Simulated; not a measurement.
# NaC (quartet): wB97X-V, wB97M-V over a scan of the distance C1–Na2, cc-pVTZ

How well do these functionals follow the top wave-function level for NaC (quartet) over a scan of the distance C1–Na2?

Method: cc-pVTZ, all electrons in the functionals; program: unnamed code, Gaussian basis.

Plan: wB97X-V, wB97M-V, at 1.817 Å; 1.977 Å; 2.229 Å; 2.394 Å; 2.681 Å; 3.147 Å; 3.643 Å; 4.100 Å; 4.855 Å; 6.075 Å; 7.389 Å.

55 further runs of the same task are left out: 42 for a known fault of the program, 10 that didn't finish, 3 set aside as unsound or not needed. Runs told in other sessions of the task aren't counted.

**1. What is computed**

The geometry derives from a PBE0/def2-TZVP stationary point (not a proven minimum). One bond is set to the value named and the two fragments are kept rigid.

2 atoms, charge 0, spin multiplicity 4.

Atoms are counted from 1 here; the program's logs count them from 0.

Bond lengths: C1–Na2 2.229 Å.

No dispersion term is added; wB97X-V, wB97M-V hold VV10 nonlocal correlation.

The geometry shown and the zero of energy belong to the point 2.229 Å. The yardstick, FCI, and other wave-function levels (R restricted, U unrestricted, valence and pair active spaces) come from earlier runs.

**2. wB97X-V, 1.817 Å**

Contents of in.yaml:

```yaml
crystal:
  periodic: [false, false, false]
  atoms:
    - {symbol: C, position_ang: [0.000000, 0.000000, 0.000000]}
    - {symbol: Na, position_ang: [0.000000, 0.000000, 1.817000]}
basis:
  gaussian: {orbitals: cc-pVTZ}
magnetization: {spin_polarized: true, initial_magnetization: 3}
hamiltonian: {xc: {name: wB97X-V}}
```

Command:

```console
$ dft run in.yaml --threads 1 --pin off --events-out ev --progress --plain --max-ram 2393MiB
```

The program printed:

```text
Functional definition: wB97X-V
  name "wB97X-V"
  cite "Mardirossian & Head-Gordon, Phys. Chem. Chem. Phys. 16, 9904 (2014) doi:10.1039/C3CP54374A"
  cite "Becke, J. Chem. Phys. 107, 8554 (1997) doi:10.1063/1.475007"
  cite "Vydrov & Van Voorhis, J. Chem. Phys. 133, 244103 (2010) doi:10.1063/1.3521275"
  parameter omega = 0.3/bohr
  parameter cx = 0.167
  parameter cx1 = 0.603
  parameter cx2 = 1.194
  parameter css0 = 0.556
  parameter css1 = -0.257
  parameter cos0 = 1.219
  parameter cos1 = -1.850
  parameter b = 6.0
  parameter c = 0.01
  exchange = spin_sum(e_x_unif_sr(omega)*poly(b97_u_x, 1 - cx, cx1, cx2)) + cx*exact_x_sr(omega) + exact_x_lr(omega)
  correlation = spin_sum(e_c_pw_same_spin*poly(b97_u_same, css0, css1))
      + integral(e_c_pw_opposite_spin*poly(b97_u_opposite, cos0, cos1)) + vv10(b, c)
428 factors; their error is unknown
135 factors; integrals over basis functions are off by at most 1.1e-4 eV
mean field evaluation 1: about -5444.2669 eV, gradient 1.5e1 eV
mean field evaluation 2: about -5445.3185 eV, gradient 8.3e0 eV
mean field evaluation 4: about -5445.6886 eV, gradient 3.6e-1 eV
mean field evaluation 8: about -5445.7059 eV, gradient 4.9e-2 eV
mean field evaluation 16: about -5445.7060 eV, gradient 1.4e-4 eV
mean field -5445.70597508 eV, -200.1260033522 hartree, gradient 3.1e-5 eV, S^2 3.752821; 0 other end points of the search recorded, 0 dependent functions left out
reference -5445.70597933 eV, -200.1260035083 hartree; 10, 7 occupied and 54, 57 virtual orbitals, 428 factors
Total energy: -5445.70597933 eV, -200.1260035083 hartree
```

It took 6.5 s on 1 thread of Arm Neoverse V1, shared host.

From the report: ⟨S²⟩ of the determinant 3.753 (pure quartet: 3.75).

**3. wB97X-V, 1.977 Å**

in.yaml: that of step 2 with these lines changed.

```diff
@@ -4,3 +4,3 @@
     - {symbol: C, position_ang: [0.000000, 0.000000, 0.000000]}
-    - {symbol: Na, position_ang: [0.000000, 0.000000, 1.817000]}
+    - {symbol: Na, position_ang: [0.000000, 0.000000, 1.977000]}
 basis:
```

Launched as before.

The program printed, shortened:

```text
Functional definition: wB97X-V
  name "wB97X-V"
  cite "Mardirossian & Head-Gordon, Phys. Chem. Chem. Phys. 16, 9904 (2014) doi:10.1039/C3CP54374A"
  cite "Becke, J. Chem. Phys. 107, 8554 (1997) doi:10.1063/1.475007"
  cite "Vydrov & Van Voorhis, J. Chem. Phys. 133, 244103 (2010) doi:10.1063/1.3521275"
[...]
      + integral(e_c_pw_opposite_spin*poly(b97_u_opposite, cos0, cos1)) + vv10(b, c)
428 factors; their error is unknown
135 factors; integrals over basis functions are off by at most 1.2e-4 eV
[...]
mean field -5446.31379814 eV, -200.1483404375 hartree, gradient 3.9e-5 eV, S^2 3.752702; 0 other end points of the search recorded, 0 dependent functions left out
reference -5446.31380251 eV, -200.1483405982 hartree; 10, 7 occupied and 54, 57 virtual orbitals, 428 factors
Total energy: -5446.31380251 eV, -200.1483405982 hartree
```

Run time: 7 s. Hardware: 1 thread of Arm Neoverse V1, shared host.

From the report: ⟨S²⟩ of the determinant 3.753 (pure quartet: 3.75).

**4. wB97X-V, 2.229 Å**

in.yaml: that of step 3 with these lines changed.

```diff
@@ -4,3 +4,3 @@
     - {symbol: C, position_ang: [0.000000, 0.000000, 0.000000]}
-    - {symbol: Na, position_ang: [0.000000, 0.000000, 1.977000]}
+    - {symbol: Na, position_ang: [0.000000, 0.000000, 2.228800]}
 basis:
```

Same command.

The program printed, shortened:

```text
Functional definition: wB97X-V
  name "wB97X-V"
  cite "Mardirossian & Head-Gordon, Phys. Chem. Chem. Phys. 16, 9904 (2014) doi:10.1039/C3CP54374A"
  cite "Becke, J. Chem. Phys. 107, 8554 (1997) doi:10.1063/1.475007"
  cite "Vydrov & Van Voorhis, J. Chem. Phys. 133, 244103 (2010) doi:10.1063/1.3521275"
[...]
      + integral(e_c_pw_opposite_spin*poly(b97_u_opposite, cos0, cos1)) + vv10(b, c)
428 factors; their error is unknown
135 factors; integrals over basis functions are off by at most 1.2e-4 eV
[...]
mean field -5446.58008939 eV, -200.1581264606 hartree, gradient 4.9e-5 eV, S^2 3.752626; 0 other end points of the search recorded, 0 dependent functions left out
reference -5446.58009411 eV, -200.1581266339 hartree; 10, 7 occupied and 54, 57 virtual orbitals, 428 factors
Total energy: -5446.58009411 eV, -200.1581266339 hartree
```

Wall time 7 s (1 thread of Arm Neoverse V1, shared host).

From the report: ⟨S²⟩ of the determinant 3.753 (pure quartet: 3.75).

**5. wB97X-V, 2.394 Å**

in.yaml: that of step 4 with these lines changed.

```diff
@@ -4,3 +4,3 @@
     - {symbol: C, position_ang: [0.000000, 0.000000, 0.000000]}
-    - {symbol: Na, position_ang: [0.000000, 0.000000, 2.228800]}
+    - {symbol: Na, position_ang: [0.000000, 0.000000, 2.394000]}
 basis:
```

Launched as before.

The program printed, shortened:

```text
Functional definition: wB97X-V
  name "wB97X-V"
  cite "Mardirossian & Head-Gordon, Phys. Chem. Chem. Phys. 16, 9904 (2014) doi:10.1039/C3CP54374A"
  cite "Becke, J. Chem. Phys. 107, 8554 (1997) doi:10.1063/1.475007"
  cite "Vydrov & Van Voorhis, J. Chem. Phys. 133, 244103 (2010) doi:10.1063/1.3521275"
[...]
      + integral(e_c_pw_opposite_spin*poly(b97_u_opposite, cos0, cos1)) + vv10(b, c)
428 factors; their error is unknown
135 factors; integrals over basis functions are off by at most 1.1e-4 eV
[...]
mean field -5446.52295195 eV, -200.1560266984 hartree, gradient 6.1e-5 eV, S^2 3.752598; 0 other end points of the search recorded, 0 dependent functions left out
reference -5446.52295682 eV, -200.1560268772 hartree; 10, 7 occupied and 54, 57 virtual orbitals, 428 factors
Total energy: -5446.52295682 eV, -200.1560268772 hartree
```

It took 8.5 s on 1 thread of Arm Neoverse V1, shared host.

From the report: ⟨S²⟩ of the determinant 3.753 (pure quartet: 3.75).

From 2.229 Å: +0.057 eV.

**6. wB97X-V, 2.681 Å**

in.yaml: that of step 5 with these lines changed.

```diff
@@ -4,3 +4,3 @@
     - {symbol: C, position_ang: [0.000000, 0.000000, 0.000000]}
-    - {symbol: Na, position_ang: [0.000000, 0.000000, 2.394000]}
+    - {symbol: Na, position_ang: [0.000000, 0.000000, 2.681000]}
 basis:
```

The command is unchanged.

The program printed, shortened:

```text
Functional definition: wB97X-V
  name "wB97X-V"
  cite "Mardirossian & Head-Gordon, Phys. Chem. Chem. Phys. 16, 9904 (2014) doi:10.1039/C3CP54374A"
  cite "Becke, J. Chem. Phys. 107, 8554 (1997) doi:10.1063/1.475007"
  cite "Vydrov & Van Voorhis, J. Chem. Phys. 133, 244103 (2010) doi:10.1063/1.3521275"
[...]
      + integral(e_c_pw_opposite_spin*poly(b97_u_opposite, cos0, cos1)) + vv10(b, c)
428 factors; their error is unknown
135 factors; integrals over basis functions are off by at most 1.1e-4 eV
[...]
mean field -5446.24535647 eV, -200.1458252526 hartree, gradient 3.5e-5 eV, S^2 3.752592; 0 other end points of the search recorded, 0 dependent functions left out
reference -5446.24536099 eV, -200.1458254186 hartree; 10, 7 occupied and 54, 57 virtual orbitals, 428 factors
Total energy: -5446.24536099 eV, -200.1458254186 hartree
```

Wall time 6.5 s (1 thread of Arm Neoverse V1, shared host).

From the report: ⟨S²⟩ of the determinant 3.753 (pure quartet: 3.75).

From 2.229 Å: +0.335 eV.

**7. wB97X-V, 3.147 Å**

in.yaml: that of step 6 with these lines changed.

```diff
@@ -4,3 +4,3 @@
     - {symbol: C, position_ang: [0.000000, 0.000000, 0.000000]}
-    - {symbol: Na, position_ang: [0.000000, 0.000000, 2.681000]}
+    - {symbol: Na, position_ang: [0.000000, 0.000000, 3.147000]}
 basis:
```

Same command.

The program printed, shortened:

```text
Functional definition: wB97X-V
  name "wB97X-V"
  cite "Mardirossian & Head-Gordon, Phys. Chem. Chem. Phys. 16, 9904 (2014) doi:10.1039/C3CP54374A"
  cite "Becke, J. Chem. Phys. 107, 8554 (1997) doi:10.1063/1.475007"
  cite "Vydrov & Van Voorhis, J. Chem. Phys. 133, 244103 (2010) doi:10.1063/1.3521275"
[...]
      + integral(e_c_pw_opposite_spin*poly(b97_u_opposite, cos0, cos1)) + vv10(b, c)
428 factors; their error is unknown
135 factors; integrals over basis functions are off by at most 1.3e-4 eV
[...]
mean field -5445.68855695 eV, -200.1253632476 hartree, gradient 1.8e-5 eV, S^2 3.752919; 3 other end points of the search recorded, 0 dependent functions left out
reference -5445.68856032 eV, -200.1253633715 hartree; 10, 7 occupied and 54, 57 virtual orbitals, 428 factors
Total energy: -5445.68856032 eV, -200.1253633715 hartree
```

Run time: 8 s. Hardware: 1 thread of Arm Neoverse V1, shared host.

From the report: ⟨S²⟩ of the determinant 3.753 (pure quartet: 3.75).

From 2.229 Å: +0.892 eV.

**8. wB97X-V, 3.643 Å**

in.yaml: that of step 7 with these lines changed.

```diff
@@ -4,3 +4,3 @@
     - {symbol: C, position_ang: [0.000000, 0.000000, 0.000000]}
-    - {symbol: Na, position_ang: [0.000000, 0.000000, 3.147000]}
+    - {symbol: Na, position_ang: [0.000000, 0.000000, 3.643000]}
 basis:
```

Same command.

The program printed, shortened:

```text
Functional definition: wB97X-V
  name "wB97X-V"
  cite "Mardirossian & Head-Gordon, Phys. Chem. Chem. Phys. 16, 9904 (2014) doi:10.1039/C3CP54374A"
  cite "Becke, J. Chem. Phys. 107, 8554 (1997) doi:10.1063/1.475007"
  cite "Vydrov & Van Voorhis, J. Chem. Phys. 133, 244103 (2010) doi:10.1063/1.3521275"
[...]
      + integral(e_c_pw_opposite_spin*poly(b97_u_opposite, cos0, cos1)) + vv10(b, c)
428 factors; their error is unknown
135 factors; integrals over basis functions are off by at most 1.7e-4 eV
[...]
mean field -5445.21331495 eV, -200.1078984263 hartree, gradient 1.8e-5 eV, S^2 3.753463; 3 other end points of the search recorded, 0 dependent functions left out
reference -5445.21331754 eV, -200.1078985214 hartree; 10, 7 occupied and 54, 57 virtual orbitals, 428 factors
Total energy: -5445.21331754 eV, -200.1078985214 hartree
```

Run time: 15 s. Hardware: 1 thread of Arm Neoverse V1, shared host.

From the report: ⟨S²⟩ of the determinant 3.753 (pure quartet: 3.75).

From 2.229 Å: +1.367 eV.

**9. wB97X-V, 4.100 Å**

in.yaml: that of step 8 with these lines changed.

```diff
@@ -4,3 +4,3 @@
     - {symbol: C, position_ang: [0.000000, 0.000000, 0.000000]}
-    - {symbol: Na, position_ang: [0.000000, 0.000000, 3.643000]}
+    - {symbol: Na, position_ang: [0.000000, 0.000000, 4.100000]}
 basis:
```

Launched as before.

The program printed, shortened:

```text
Functional definition: wB97X-V
  name "wB97X-V"
  cite "Mardirossian & Head-Gordon, Phys. Chem. Chem. Phys. 16, 9904 (2014) doi:10.1039/C3CP54374A"
  cite "Becke, J. Chem. Phys. 107, 8554 (1997) doi:10.1063/1.475007"
  cite "Vydrov & Van Voorhis, J. Chem. Phys. 133, 244103 (2010) doi:10.1063/1.3521275"
[...]
      + integral(e_c_pw_opposite_spin*poly(b97_u_opposite, cos0, cos1)) + vv10(b, c)
428 factors; their error is unknown
135 factors; integrals over basis functions are off by at most 2.2e-4 eV
[...]
mean field -5444.94451812 eV, -200.0980203249 hartree, gradient 7.0e-6 eV, S^2 3.753332; 3 other end points of the search recorded, 0 dependent functions left out
reference -5444.94452075 eV, -200.0980204215 hartree; 10, 7 occupied and 54, 57 virtual orbitals, 428 factors
Total energy: -5444.94452075 eV, -200.0980204215 hartree
```

It took 17 s on 1 thread of Arm Neoverse V1, shared host.

From the report: ⟨S²⟩ of the determinant 3.753 (pure quartet: 3.75).

From 2.229 Å: +1.636 eV.

**10. wB97X-V, 4.855 Å**

in.yaml: that of step 9 with these lines changed.

```diff
@@ -4,3 +4,3 @@
     - {symbol: C, position_ang: [0.000000, 0.000000, 0.000000]}
-    - {symbol: Na, position_ang: [0.000000, 0.000000, 4.100000]}
+    - {symbol: Na, position_ang: [0.000000, 0.000000, 4.855000]}
 basis:
```

Launched as before.

The program printed, shortened:

```text
Functional definition: wB97X-V
  name "wB97X-V"
  cite "Mardirossian & Head-Gordon, Phys. Chem. Chem. Phys. 16, 9904 (2014) doi:10.1039/C3CP54374A"
  cite "Becke, J. Chem. Phys. 107, 8554 (1997) doi:10.1063/1.475007"
  cite "Vydrov & Van Voorhis, J. Chem. Phys. 133, 244103 (2010) doi:10.1063/1.3521275"
[...]
      + integral(e_c_pw_opposite_spin*poly(b97_u_opposite, cos0, cos1)) + vv10(b, c)
428 factors; their error is unknown
135 factors; integrals over basis functions are off by at most 2.1e-4 eV
[...]
mean field -5444.75852869 eV, -200.0911853393 hartree, gradient 9.9e-6 eV, S^2 3.753220; 3 other end points of the search recorded, 0 dependent functions left out
reference -5444.75853156 eV, -200.0911854449 hartree; 10, 7 occupied and 54, 57 virtual orbitals, 428 factors
Total energy: -5444.75853156 eV, -200.0911854449 hartree
```

Run time: 18 s. Hardware: 1 thread of Arm Neoverse V1, shared host.

From the report: ⟨S²⟩ of the determinant 3.753 (pure quartet: 3.75).

From 2.229 Å: +1.822 eV.

**11. wB97X-V, 6.075 Å**

in.yaml: that of step 10 with these lines changed.

```diff
@@ -4,3 +4,3 @@
     - {symbol: C, position_ang: [0.000000, 0.000000, 0.000000]}
-    - {symbol: Na, position_ang: [0.000000, 0.000000, 4.855000]}
+    - {symbol: Na, position_ang: [0.000000, 0.000000, 6.075000]}
 basis:
```

The command is unchanged.

The program printed, shortened:

```text
Functional definition: wB97X-V
  name "wB97X-V"
  cite "Mardirossian & Head-Gordon, Phys. Chem. Chem. Phys. 16, 9904 (2014) doi:10.1039/C3CP54374A"
  cite "Becke, J. Chem. Phys. 107, 8554 (1997) doi:10.1063/1.475007"
  cite "Vydrov & Van Voorhis, J. Chem. Phys. 133, 244103 (2010) doi:10.1063/1.3521275"
[...]
      + integral(e_c_pw_opposite_spin*poly(b97_u_opposite, cos0, cos1)) + vv10(b, c)
428 factors; their error is unknown
135 factors; integrals over basis functions are off by at most 2.7e-4 eV
[...]
mean field -5444.70899100 eV, -200.0893648631 hartree, gradient 4.8e-6 eV, S^2 3.753300; 3 other end points of the search recorded, 0 dependent functions left out
reference -5444.70899417 eV, -200.0893649795 hartree; 10, 7 occupied and 54, 57 virtual orbitals, 428 factors
Total energy: -5444.70899417 eV, -200.0893649795 hartree
```

Wall time 15 s (1 thread of Arm Neoverse V1, shared host).

From the report: ⟨S²⟩ of the determinant 3.753 (pure quartet: 3.75).

From 2.229 Å: +1.871 eV.

**12. wB97X-V, 7.389 Å**

in.yaml: that of step 11 with these lines changed.

```diff
@@ -4,3 +4,3 @@
     - {symbol: C, position_ang: [0.000000, 0.000000, 0.000000]}
-    - {symbol: Na, position_ang: [0.000000, 0.000000, 6.075000]}
+    - {symbol: Na, position_ang: [0.000000, 0.000000, 7.389000]}
 basis:
```

The command is unchanged.

The program printed, shortened:

```text
Functional definition: wB97X-V
  name "wB97X-V"
  cite "Mardirossian & Head-Gordon, Phys. Chem. Chem. Phys. 16, 9904 (2014) doi:10.1039/C3CP54374A"
  cite "Becke, J. Chem. Phys. 107, 8554 (1997) doi:10.1063/1.475007"
  cite "Vydrov & Van Voorhis, J. Chem. Phys. 133, 244103 (2010) doi:10.1063/1.3521275"
[...]
      + integral(e_c_pw_opposite_spin*poly(b97_u_opposite, cos0, cos1)) + vv10(b, c)
428 factors; their error is unknown
135 factors; integrals over basis functions are off by at most 2.9e-4 eV
[...]
mean field -5444.70460596 eV, -200.0892037158 hartree, gradient 2.4e-6 eV, S^2 3.753288; 3 other end points of the search recorded, 0 dependent functions left out
reference -5444.70460901 eV, -200.0892038278 hartree; 10, 7 occupied and 54, 57 virtual orbitals, 428 factors
Total energy: -5444.70460901 eV, -200.0892038278 hartree
```

Run time: 38 s. Hardware: 1 thread of Arm Neoverse V1, shared host.

From the report: ⟨S²⟩ of the determinant 3.753 (pure quartet: 3.75).

From 2.229 Å: +1.875 eV.

**13. wB97M-V, 1.817 Å**

Contents of in.yaml:

```yaml
crystal:
  periodic: [false, false, false]
  atoms:
    - {symbol: C, position_ang: [0.000000, 0.000000, 0.000000]}
    - {symbol: Na, position_ang: [0.000000, 0.000000, 1.817000]}
basis:
  gaussian: {orbitals: cc-pVTZ}
magnetization: {spin_polarized: true, initial_magnetization: 3}
hamiltonian: {xc: {name: wB97M-V}}
output: {forces: true, orbitals: {seedname: orbitals}}
```

Launched as before.

The program printed, shortened:

```text
Functional definition: wB97M-V
  name "wB97M-V"
  cite "Mardirossian & Head-Gordon, J. Chem. Phys. 144, 214110 (2016) doi:10.1063/1.4952647"
  cite "Becke, J. Chem. Phys. 107, 8554 (1997) doi:10.1063/1.475007"
  cite "Vydrov & Van Voorhis, J. Chem. Phys. 133, 244103 (2010) doi:10.1063/1.3521275"
  # Of w^i u^j: cxij and so on, Table III.
[...]
  gx(w, u) = 1 - cx + cx01*u + cx10*w
  gss(w, u) = css00 + css04*u^4 + css10*w + css20*w^2 + css43*w^4*u^3
  gos(w, u) = cos00 + cos10*w + (cos20 + cos21*u)*w^2 + (cos60 + cos61*u)*w^6
[...]
      + integral(e_c_pw_mod_opposite_spin*gos(b97_w_opposite, b97_u_opposite)) + vv10(b, c)
428 factors; their error is unknown
135 factors; integrals over basis functions are off by at most 1.1e-4 eV
[...]
mean field -5446.33377733 eV, -200.1490746593 hartree, gradient 2.6e-5 eV, S^2 3.752139; 0 other end points of the search recorded, 0 dependent functions left out
[...]
reference -5446.33384508 eV, -200.1490771489 hartree; 10, 7 occupied and 54, 57 virtual orbitals, 428 factors
Total energy: -5446.33384508 eV, -200.1490771489 hartree
Atom 0 at     0.000000     0.000000     0.000000 Å, force     0.000000     0.000000    -5.403753 eV/Å
Atom 1 at     0.000000     0.000000     1.817000 Å, force     0.000000    -0.000000     5.403753 eV/Å
Dipole moment:     0.000000    -0.000000     1.349072 e Å
```

Run time: 8.5 s. Hardware: 1 thread of Arm Neoverse V1, shared host.

From the report: ⟨S²⟩ of the determinant 3.752 (pure quartet: 3.75).

**14. wB97M-V, 1.977 Å**

in.yaml: that of step 13 with these lines changed.

```diff
@@ -4,3 +4,3 @@
     - {symbol: C, position_ang: [0.000000, 0.000000, 0.000000]}
-    - {symbol: Na, position_ang: [0.000000, 0.000000, 1.817000]}
+    - {symbol: Na, position_ang: [0.000000, 0.000000, 1.977000]}
 basis:
```

The command is unchanged.

The program printed, shortened:

```text
Functional definition: wB97M-V
  name "wB97M-V"
  cite "Mardirossian & Head-Gordon, J. Chem. Phys. 144, 214110 (2016) doi:10.1063/1.4952647"
  cite "Becke, J. Chem. Phys. 107, 8554 (1997) doi:10.1063/1.475007"
  cite "Vydrov & Van Voorhis, J. Chem. Phys. 133, 244103 (2010) doi:10.1063/1.3521275"
  # Of w^i u^j: cxij and so on, Table III.
[...]
  gx(w, u) = 1 - cx + cx01*u + cx10*w
  gss(w, u) = css00 + css04*u^4 + css10*w + css20*w^2 + css43*w^4*u^3
  gos(w, u) = cos00 + cos10*w + (cos20 + cos21*u)*w^2 + (cos60 + cos61*u)*w^6
[...]
      + integral(e_c_pw_mod_opposite_spin*gos(b97_w_opposite, b97_u_opposite)) + vv10(b, c)
428 factors; their error is unknown
135 factors; integrals over basis functions are off by at most 1.2e-4 eV
[...]
mean field -5446.93650842 eV, -200.1712246182 hartree, gradient 2.6e-5 eV, S^2 3.752030; 0 other end points of the search recorded, 0 dependent functions left out
[...]
reference -5446.93657850 eV, -200.1712271935 hartree; 10, 7 occupied and 54, 57 virtual orbitals, 428 factors
Total energy: -5446.93657850 eV, -200.1712271935 hartree
Atom 0 at     0.000000     0.000000     0.000000 Å, force    -0.000000    -0.000000    -2.402075 eV/Å
Atom 1 at     0.000000     0.000000     1.977000 Å, force     0.000000     0.000000     2.402075 eV/Å
Dipole moment:     0.000000     0.000000     1.448308 e Å
```

Wall time 9 s (1 thread of Arm Neoverse V1, shared host).

From the report: ⟨S²⟩ of the determinant 3.752 (pure quartet: 3.75).

**15. wB97M-V, 2.229 Å**

Contents of in.yaml:

```yaml
crystal:
  periodic: [false, false, false]
  atoms:
    - {symbol: C, position_ang: [0.000000, 0.000000, 0.000000]}
    - {symbol: Na, position_ang: [0.000000, 0.000000, 2.228800]}
basis:
  gaussian: {orbitals: cc-pVTZ}
magnetization: {spin_polarized: true, initial_magnetization: 3}
hamiltonian: {xc: {name: wB97M-V}}
output: {orbitals: {seedname: orbitals}}
```

Launched as before.

The program printed, shortened:

```text
Functional definition: wB97M-V
  name "wB97M-V"
  cite "Mardirossian & Head-Gordon, J. Chem. Phys. 144, 214110 (2016) doi:10.1063/1.4952647"
  cite "Becke, J. Chem. Phys. 107, 8554 (1997) doi:10.1063/1.475007"
  cite "Vydrov & Van Voorhis, J. Chem. Phys. 133, 244103 (2010) doi:10.1063/1.3521275"
  # Of w^i u^j: cxij and so on, Table III.
[...]
  gx(w, u) = 1 - cx + cx01*u + cx10*w
  gss(w, u) = css00 + css04*u^4 + css10*w + css20*w^2 + css43*w^4*u^3
  gos(w, u) = cos00 + cos10*w + (cos20 + cos21*u)*w^2 + (cos60 + cos61*u)*w^6
[...]
      + integral(e_c_pw_mod_opposite_spin*gos(b97_w_opposite, b97_u_opposite)) + vv10(b, c)
428 factors; their error is unknown
135 factors; integrals over basis functions are off by at most 1.2e-4 eV
[...]
mean field -5447.20403239 eV, -200.1810559428 hartree, gradient 2.5e-5 eV, S^2 3.751936; 0 other end points of the search recorded, 0 dependent functions left out
reference -5447.20410551 eV, -200.1810586298 hartree; 10, 7 occupied and 54, 57 virtual orbitals, 428 factors
Total energy: -5447.20410551 eV, -200.1810586298 hartree
```

It took 8 s on 1 thread of Arm Neoverse V1, shared host.

From the report: ⟨S²⟩ of the determinant 3.752 (pure quartet: 3.75).

(Part 1 of 2 ends here.)
